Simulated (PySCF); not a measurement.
# P2 (diphosphorus): B2PLYP/STO-6G

What is the vertical ionisation energy of P2 (diphosphorus) at B2PLYP/STO-6G? 

Program for the calculation: PySCF 2.14.0.

21 further runs of the same task are left out: 10 that didn't finish, 11 set aside as unsound or not needed.

**What was measured.**

NIST CCCBDB quotes, for the gas: vertical ionisation energy 10.62 eV.

The results are compared with them further down.

## (1) Starting point

P2 has 2 atoms, charge 0, and is taken as a singlet. As SMILES, `P#P`. The bond length is the measured one.

Bond lengths: P1–P2 1.893 Å.

## (2) The energy at B2PLYP/STO-6G

input.xyz reads:

```xyz
2

P      0.000000     0.000000     0.000000
P      0.000000     0.000000     1.893400
```

calc.py reads:

```python
from pyscf import gto, dft, mp

mol = gto.M(
    atom='input.xyz',
    charge=0,
    verbose=4,
    max_memory=1860,
    basis='sto-6g',
)

myscf = dft.RKS(mol)
myscf.xc = '0.53*HF + 0.47*B88, 0.73*LYP'
myscf.grids.level = 5
myscf.conv_tol = 1e-10
myscf.kernel()
if not myscf.converged:
    myscf = myscf.newton().run(myscf.mo_coeff, myscf.mo_occ)

pt = mp.MP2(myscf, frozen=10).run()
e_tot = myscf.e_tot + 0.27 * pt.e_corr
print('PT2 part  %.8f' % (0.27 * pt.e_corr))
print('Final energy', e_tot)
```

The run is started by

```sh
OMP_NUM_THREADS=1 python calc.py
```

What it wrote:

```text
PySCF version 2.14.0

[INPUT] num. atoms = 2
[INPUT] num. electrons = 30
[INPUT] charge = 0
[INPUT] spin (= nelec alpha-beta = 2S) = 0
[INPUT] symmetry False subgroup None
[INPUT] Mole.unit = angstrom
[INPUT] Symbol           X                Y                Z      unit          X                Y                Z       unit  Magmom
[INPUT]  1 P      0.000000000000   0.000000000000   0.000000000000 AA    0.000000000000   0.000000000000   0.000000000000 Bohr   0.0
[INPUT]  2 P      0.000000000000   0.000000000000   1.893400000000 AA    0.000000000000   0.000000000000   3.578007444251 Bohr   0.0

nuclear repulsion = 62.8841620666526
number of shells = 10
number of NR pGTOs = 108
number of NR cGTOs = 18
basis = sto-6g
ecp = {}

******** <class 'pyscf.dft.rks.RKS'> ********
method = RKS
initial guess = minao
damping factor = 0
level_shift factor = 0
DIIS = <class 'pyscf.scf.diis.CDIIS'>
diis_start_cycle = 1
diis_space = 8
diis_damp = 0
SCF conv_tol = 1e-10
SCF conv_tol_grad = None
SCF max_cycles = 50
direct_scf = True
direct_scf_tol = 1e-13
XC library pyscf.dft.libxc version 7.0.0
    S. Lehtola, C. Steigemann, M. J.T. Oliveira, and M. A.L. Marques.,  SoftwareX 7, 1–5 (2018)
XC functionals = 0.53*HF + 0.47*B88, 0.73*LYP
    A. D. Becke.,  Phys. Rev. A 38, 3098 (1988)
    C. Lee, W. Yang, and R. G. Parr.,  Phys. Rev. B 37, 785 (1988)
    B. Miehlich, A. Savin, H. Stoll, and H. Preuss.,  Chem. Phys. Lett. 157, 200 (1989)
radial grids:
    Treutler-Ahlrichs [JCP 102, 346 (1995); DOI:10.1063/1.469408] (M4) radial grids

becke partition: Becke, JCP 88, 2547 (1988); DOI:10.1063/1.454033
pruning grids: <function nwchem_prune>
grids dens level: 5
symmetrized grids: False
atomic radii adjust function: <function treutler_atomic_radii_adjust>
small_rho_cutoff = 0
Set gradient conv threshold to 1e-05
Initial guess from minao.
tot grids = 87176
init E= -679.652649157653
  HOMO = -0.234883829595459  LUMO = -0.0185547133297676  gap/eV = 5.88662
cycle= 1 E= -679.863011373646  delta_E= -0.21  |g|= 0.0331  |ddm|= 2.38
  HOMO = -0.170815968113228  LUMO = 0.143100967939836  gap/eV = 8.54211
cycle= 2 E= -679.863267697579  delta_E= -0.000256  |g|= 0.00115  |ddm|= 0.0628
  HOMO = -0.16985820933272  LUMO = 0.143570144118946  gap/eV = 8.52882
cycle= 3 E= -679.863268492706  delta_E= -7.95e-07  |g|= 6.42e-05  |ddm|= 0.00422
  HOMO = -0.169798074560951  LUMO = 0.143607900347753  gap/eV = 8.52821
cycle= 4 E= -679.863268494515  delta_E= -1.81e-09  |g|= 9.83e-07  |ddm|= 0.000208
  HOMO = -0.16979838656487  LUMO = 0.143607642482969  gap/eV = 8.52821
cycle= 5 E= -679.863268494515  delta_E= -5.68e-13  |g|= 5.48e-09  |ddm|= 4.01e-07
  HOMO = -0.169798385869811  LUMO = 0.143607642922357  gap/eV = 8.52821
Extra cycle  E= -679.863268494515  delta_E= 3.41e-13  |g|= 2.94e-10  |ddm|= 4.21e-09
converged SCF energy = -679.863268494515

******** <class 'pyscf.mp.mp2.RMP2'> ********
nocc = 5, nmo = 8
frozen orbitals 10
E(RMP2) = -680.080662618148  E_corr = -0.217394123633053
E(SCS-RMP2) = -680.073500097904  E_corr = -0.210231603389135
E_corr(same-spin) = -0.0584323211198416
E_corr(oppo-spin) = -0.158961802513212
PT2 part  -0.05869641
Final energy -679.9219649078959
```

Wall time 1.7 s (1 thread of Arm Neoverse V1, shared host); peak memory 0.17 GiB.

## (3) The doublet cation, same level

mol.xyz reads:

```xyz
2
P2
P      0.000000     0.000000     0.000000
P      0.000000     0.000000     1.893400
```

calc.py reads:

```python
from pyscf import gto, dft, mp

mol = gto.M(
    atom='mol.xyz',
    spin=1,
    max_memory=1860,
    basis='sto-6g',
    verbose=4,
    charge=1,
)

myscf = dft.UKS(mol)
myscf.xc = '0.53*HF + 0.47*B88, 0.73*LYP'
myscf.conv_tol = 1e-10
myscf.grids.level = 5
myscf.kernel()
if not myscf.converged:
    myscf = myscf.newton().run(myscf.mo_coeff, myscf.mo_occ)

pt = mp.MP2(myscf, frozen=10).run()
energy = myscf.e_tot + 0.27 * pt.e_corr
print('PT2 part  %.8f' % (0.27 * pt.e_corr))
print(f'total energy: {energy:.8f} hartree')
```

The run is started by

```sh
OMP_NUM_THREADS=1 python calc.py
```

What it wrote:

```text
PySCF version 2.14.0

[INPUT] num. atoms = 2
[INPUT] num. electrons = 29
[INPUT] charge = 1
[INPUT] spin (= nelec alpha-beta = 2S) = 1
[INPUT] symmetry False subgroup None
[INPUT] Mole.unit = angstrom
[INPUT] Symbol           X                Y                Z      unit          X                Y                Z       unit  Magmom
[INPUT]  1 P      0.000000000000   0.000000000000   0.000000000000 AA    0.000000000000   0.000000000000   0.000000000000 Bohr   0.0
[INPUT]  2 P      0.000000000000   0.000000000000   1.893400000000 AA    0.000000000000   0.000000000000   3.578007444251 Bohr   0.0

nuclear repulsion = 62.8841620666526
number of shells = 10
number of NR pGTOs = 108
number of NR cGTOs = 18
basis = sto-6g
ecp = {}

******** <class 'pyscf.dft.uks.UKS'> ********
method = UKS
initial guess = minao
damping factor = 0
level_shift factor = 0
DIIS = <class 'pyscf.scf.diis.CDIIS'>
diis_start_cycle = 1
diis_space = 8
diis_damp = 0
SCF conv_tol = 1e-10
SCF conv_tol_grad = None
SCF max_cycles = 50
direct_scf = True
direct_scf_tol = 1e-13
number electrons alpha = 15  beta = 14
XC library pyscf.dft.libxc version 7.0.0
    S. Lehtola, C. Steigemann, M. J.T. Oliveira, and M. A.L. Marques.,  SoftwareX 7, 1–5 (2018)
XC functionals = 0.53*HF + 0.47*B88, 0.73*LYP
    A. D. Becke.,  Phys. Rev. A 38, 3098 (1988)
    C. Lee, W. Yang, and R. G. Parr.,  Phys. Rev. B 37, 785 (1988)
    B. Miehlich, A. Savin, H. Stoll, and H. Preuss.,  Chem. Phys. Lett. 157, 200 (1989)
radial grids:
    Treutler-Ahlrichs [JCP 102, 346 (1995); DOI:10.1063/1.469408] (M4) radial grids

becke partition: Becke, JCP 88, 2547 (1988); DOI:10.1063/1.454033
pruning grids: <function nwchem_prune>
grids dens level: 5
symmetrized grids: False
atomic radii adjust function: <function treutler_atomic_radii_adjust>
small_rho_cutoff = 0
Set gradient conv threshold to 1e-05
tot grids = 87176
init E= -679.652649157653
[... the frontier-level lines of each cycle are left out ...]



cycle= 1 E= -679.610890326159  delta_E= 0.0418  |g|= 0.0539  |ddm|= 1.74
cycle= 2 E= -679.614360904044  delta_E= -0.00347  |g|= 0.00402  |ddm|= 0.197
cycle= 3 E= -679.614380478801  delta_E= -1.96e-05  |g|= 0.000537  |ddm|= 0.0153
cycle= 4 E= -679.614380942169  delta_E= -4.63e-07  |g|= 0.000111  |ddm|= 0.00232
cycle= 5 E= -679.614380963302  delta_E= -2.11e-08  |g|= 1.3e-06  |ddm|= 0.000605
cycle= 6 E= -679.614380963305  delta_E= -2.27e-12  |g|= 2.19e-08  |ddm|= 6.2e-06
Extra cycle  E= -679.614380963305  delta_E= -2.27e-13  |g|= 2.12e-08  |ddm|= 1.68e-07
converged SCF energy = -679.614380963305  <S^2> = 0.75031528  2S+1 = 2.0003153

******** <class 'pyscf.mp.ump2.UMP2'> ********
nocc = (np.int64(5), np.int64(4)), nmo = (8, 8)
frozen orbitals 10
E(UMP2) = -679.760686312057  E_corr = -0.146305348751816
E(SCS-UMP2) = -679.756827210157  E_corr = -0.142446246852245
E_corr(same-spin) = -0.0382155826730012
E_corr(oppo-spin) = -0.108089766078815
PT2 part  -0.03950244
total energy: -679.65388341 hartree
```

It took 2.4 s on 1 thread of Arm Neoverse V1, shared host; peak memory 0.18 GiB.

## (4) Summary of results

Level: B2PLYP/STO-6G, 10 core orbitals frozen.

| quantity | value |
| --- | --- |
| singlet P2: total energy | -679.92196 Eh |
| singlet P2: dipole moment (SCF part) | 0.00 D |
| singlet P2: HOMO energy (SCF part's orbitals) | -4.62 eV |
| singlet P2: LUMO energy (SCF part's orbitals) | 3.91 eV |
| singlet P2: HOMO–LUMO gap (SCF part's orbitals) | 8.53 eV |
| doublet cation: total energy | -679.65388 Eh |
| doublet cation: HOMO energy (SCF part's orbitals) (highest over α and β) | -13.82 eV |
| doublet cation: LUMO energy (SCF part's orbitals) (lowest over α and β) | -8.90 eV |
| doublet cation: ⟨S²⟩ | 0.750 |
| vertical ionisation energy (to the doublet cation) | 7.295 eV |

Removing an electron at fixed nuclei costs 7.29 eV (168 kcal/mol). The negative HOMO energy of the first species, 4.62 eV, lies 2.67 eV below that difference. The measured vertical value is 10.62 eV (NIST CCCBDB): this level is 3.33 eV (31 %) too low. In a minimal basis such a difference can be off by several eV, whatever the method.
